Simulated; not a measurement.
**SiN+ (singlet): trial inputs and their diagnosis**

3 inputs are run for SiN+ (singlet) as typed; the log has to tell whether the result can be used and what must change.

Method: the settings change from run to run; program: unnamed code, Gaussian basis.

10 further runs of the same task are left out: 2 that didn't finish, 8 set aside as unsound or not needed. Runs told in other sessions of the task aren't counted.

## (1) What is computed

The geometry is a PBE0/def2-TZVP stationary point (not a proven minimum) of the parent state, kept for this charge and spin.

2 atoms, charge 1, spin multiplicity 1.

Atoms are counted from 1 here; the program's logs count them from 0.

Bond lengths: Si1–N2 1.785 Å.

## (2) Try 1

in.yaml

```yaml
crystal:
  periodic: [false, false, false]
  atoms:
    - {symbol: Si, position_ang: [0.000000, 0.000000, 0.000000]}
    - {symbol: N, position_ang: [0.000000, 0.000000, 1.785400]}
basis:
  gaussian: {orbitals: STO-3G}
total_charge: 1
magnetization: {spin_polarized: false}
correlation: {method: ccsd_t, frozen_orbitals: {Si: 20}}
```

Started as:

```bash
$ dft run in.yaml --threads 1 --pin off --events-out ev --progress --plain --max-ram 2393MiB
```

Output:

```text
Functional definition: HF
  name "HF"
  cite "Fock, Z. Phys. 61, 126 (1930) doi:10.1007/BF01340294"
  parent pbe
  exchange = exact_x
  correlation = 0
Error: "frozen_orbitals" has no count for N
```

It took 0.03 s on 1 thread of Arm Neoverse V2, shared host.

Diagnosis: The run was refused. The frozen-orbital counts are incomplete or too large. Fix: leave frozen_orbitals out, or give each element a count that its core has.

## (3) Try 2

in.yaml

```yaml
crystal:
  periodic: [false, false, false]
  atoms:
    - {symbol: Si, position_ang: [0.000000, 0.000000, 0.000000]}
    - {symbol: N, position_ang: [0.000000, 0.000000, 1.785400]}
basis:
  gaussian: {orbitals: 6-31G}
total_charge: 1
magnetization: {spin_polarized: true, initial_magnetization: 4}
correlation: {method: ccsdt, electrons: outside_noble_gas}
output: {forces: true}
```

Launched as before.

Output, shortened:

```text
Functional definition: HF
  name "HF"
  cite "Fock, Z. Phys. 61, 126 (1930) doi:10.1007/BF01340294"
  parent pbe
[...]
457 factors; integrals over basis functions are off by at most 6.1e-8 eV
[...]
mean field -9329.77396346 eV, -342.8628692091 hartree, gradient 8.0e-6 eV, S^2 6.024500; 3 other end points of the search recorded, 0 dependent functions left out
determinant -9329.77396346 eV, -342.8628692091 hartree, with singles and doubles -9331.98434853 eV, -342.9440993621 hartree
determinant -9326.33671397 eV, -342.7365526204 hartree, with singles and doubles -9329.23581631 eV, -342.8430926662 hartree
6 core orbitals not correlated: weight in the atoms' cores, before any rotation towards them, 1.000 or more for the frozen orbitals, at most 0.000 for the correlated occupied ones
reference -9329.77396346 eV, -342.8628692091 hartree; 6, 2 occupied and 10, 14 virtual orbitals, 457 factors
second order -1.53952070 eV of doubles, -0.00000000 eV of singles
cycle   1  -1.88953237 eV  change   -3.5e-1 eV  update   6.8e-2
[...]
cycle  16  -2.26270697 eV  change    3.5e-7 eV  update   6.3e-7
[...]
Total energy: -9332.03667042 eV, -342.9460221563 hartree
Atom 0 at     0.000000     0.000000     0.000000 Å, force    -0.000000    -0.000000    -6.691656 eV/Å
Atom 1 at     0.000000     0.000000     1.785400 Å, force    -0.000000    -0.000000     6.691656 eV/Å
Dipole moment:     0.000000     0.000000    -0.226098 e Å
```

It took 2 s on 1 thread of Arm Neoverse V2, shared host.

What is wrong: The run converged, which proves nothing about the input. Far too many unpaired electrons are asked for. Its energy belongs to the state of multiplicity 5, not to the singlet that was meant. To mend it, set initial_magnetization to that of the wanted state.

## (4) Try 3

in.yaml

```yaml
crystal:
  periodic: [false, false, false]
  atoms:
    - {symbol: Si, position_ang: [0.000000, 0.000000, 0.000000]}
    - {symbol: N, position_ang: [0.000000, 0.000000, 1.785400]}
basis:
  gaussian: {orbitals: aug-cc-pVTZ}
total_charge: 1
magnetization: {spin_polarized: false}
correlation: {method: ccsdtq, electrons: all}
```

The command is unchanged.

Output:

```text
Functional definition: HF
  name "HF"
  cite "Fock, Z. Phys. 61, 126 (1930) doi:10.1007/BF01340294"
  parent pbe
  exchange = exact_x
  correlation = 0
1091 factors; integrals over basis functions are off by at most 2.0e-7 eV
mean field evaluation 1: about -9308.7907 eV, gradient 8.3e1 eV
mean field evaluation 2: about -9308.7921 eV, gradient 8.3e1 eV
mean field evaluation 4: about -9326.9393 eV, gradient 2.1e1 eV
mean field evaluation 8: about -9329.2589 eV, gradient 1.0e0 eV
mean field evaluation 16: about -9329.2726 eV, gradient 1.0e-6 eV
mean field evaluation 32: about -9326.9370 eV, gradient 2.1e1 eV
mean field evaluation 64: about -9331.3315 eV, gradient 7.3e-4 eV
mean field evaluation 96: about -9329.2726 eV, gradient 6.9e-2 eV
mean field evaluation 128: about -9331.3307 eV, gradient 3.6e-1 eV
mean field evaluation 160: about -9331.3315 eV, gradient 3.2e-4 eV
mean field evaluation 192: about -9320.5271 eV, gradient 1.7e-3 eV
mean field evaluation 224: about -9315.1758 eV, gradient 6.9e-1 eV
mean field evaluation 256: about -9314.9861 eV, gradient 1.5e1 eV
mean field evaluation 288: about -9312.6316 eV, gradient 1.9e-1 eV
mean field evaluation 320: about -9309.8449 eV, gradient 1.7e-3 eV
mean field -9331.33146446 eV, -342.9201063154 hartree, gradient 2.7e-6 eV, S^2 0.000000; 8 other end points of the search recorded, 0 dependent functions left out; unrestricted orbitals would lower it
mean field evaluation 352: about -9332.7308 eV, gradient 4.0e0 eV
determinant -9331.33146446 eV, -342.9201063154 hartree, with singles and doubles -9340.17538119 eV, -343.2451142607 hartree
determinant -9329.27257626 eV, -342.8444435694 hartree, with singles and doubles -9339.52613151 eV, -343.2212547747 hartree
mean field evaluation 384: about -9332.4713 eV, gradient 9.1e-3 eV
mean field evaluation 416: about -9332.8664 eV, gradient 1.1e0 eV
mean field evaluation 448: about -9333.0624 eV, gradient 2.1e-1 eV
mean field evaluation 480: about -9332.2395 eV, gradient 5.5e-1 eV
mean field evaluation 512: about -9333.0697 eV, gradient 7.9e-2 eV
mean field evaluation 544: about -9330.5180 eV, gradient 6.9e0 eV
mean field evaluation 576: about -9332.2467 eV, gradient 2.5e-4 eV
mean field evaluation 608: about -9332.2463 eV, gradient 6.7e-2 eV
unrestricted determinant -9333.07074418 eV, -342.9840236661 hartree, S^2 1.0110
reference -9331.33146446 eV, -342.9201063154 hartree; 10, 10 occupied and 86, 86 virtual orbitals, 1091 factors
Error: with its amplitudes the run needs 347.44 GiB of memory by its plan, which may be too low or too high, and 2.33 GiB are given
refused for memory
```

Wall time 15 s (1 thread of Arm Neoverse V2, shared host).

**Diagnosis.** The run was refused for memory. The method is too large for the memory allowed. Cure: freeze cores, shrink the basis or take a lower level.

## (5) How the runs ended

```
try                      level          ended                                                  cause    time
  1      CCSD(T) on RHF/STO-3G        refused  the frozen-orbital counts are incomplete or too large  0.03 s
  2         CCSDT on UHF/6-31G      converged          far too many unpaired electrons are asked for     2 s
  3  CCSDTQ on RHF/aug-cc-pVTZ  out of memory         the method is too large for the memory allowed    15 s
```

1 refused, 1 converged, 1 out of memory. The input that converges on a wrong geometry or spin is the dangerous one: no error points at it, so geometry and ⟨S²⟩ have to be checked.
